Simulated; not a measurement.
### Question
Cu (fcc (Cu type), Fm-3m) is relaxed with plane-wave PAW PBE. What lattice parameters of the conventional cell result?

### Answer
a = 3.629 Å.

Measured, for comparison: a (Å) 3.595 [static lattice; 0 K; as given in Gábor I. Csonka, John P. Perdew, Adrienn Ruzsinszky et al., Physical Review B (2009), arXiv:0903.4037] against 3.629. The calculation is for a static lattice.

The cell was relaxed with PBE under the symmetry of its start. The run is not spin-polarised.

Potentials: the later of the program's two PAW sets.
